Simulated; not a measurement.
# Property card for Pd

Pd:
```
Pd
1.0
    0.00000     1.97143     1.97143
    1.97143     0.00000     1.97143
    1.97143     1.97143     0.00000
Pd
1
Direct
  0.00000   0.00000   0.00000
```
The run started spin-polarised and ended ferromagnetic.

Space group Fm-3m (No. 225), fcc (Cu type); conventional cell a = b = c = 3.943 Å, α = β = γ = 90.00°.

Method: PBE (plane waves, PAW). Structure relaxed to zero pressure with the same functional. Other levels are named where they apply.

### Cell and energy

* **Volume per atom**: 15.32 Å³
* **Density**: 11.53 g/cm³

### Electronic structure

* **Electronic character**: metallic (no gap)
* **Density of states at the Fermi level**: 2.4 states/eV per atom (mean over ±0.08 eV)

### Magnetism

Magnetic order: ferromagnetic in this PBE calculation (real Pd is a paramagnet close to a ferromagnetic instability)
Net moment: 0.19 μB per atom (18×18×18 k-mesh, Gaussian smearing 0.1 eV). The size is not converged: a 14×14×14 mesh with 0.05 eV smearing gives 0.46 μB at nearly the same volume.

### Mechanics

- Bulk modulus (Birch–Murnaghan fit): 166 GPa
- Pressure derivative B′: 5.7 (the fit spans the loss of the moment, which is zero at 0.94 of the relaxed volume and below)

Measured values beside these (the calculation is for a static lattice, so differences also hold thermal and zero-point effects unless the basis says static lattice):

```tsv
quantity	measured	PBE	basis and source
a (Å)	3.876	3.943	static lattice; 0 K; static lattice: zero-point anharmonic expansion removed; as given in Daniel Mejia-Rodriguez, S. B. Trickey, Physical review. B. (2018), arXiv:1807.09216
B₀ (GPa)	195	166	static lattice; 0 K; zero-point energy and finite temperature contributions removed; as given in Vázquez-Parga, Fernández-Martínez, Viñes, J. Chem. Theory Comput. (2023), doi:10.1021/acs.jctc.3c00612
```

The PBE relaxation kept the symmetry of its start. The final state is ferromagnetic, the only order run, not a proven ground state. The cell computed holds one magnetic atom, so no antiferromagnetic order was within reach. Spin–orbit coupling is left out wherever it is not named.

Potentials: the earlier of the program's two PAW sets.
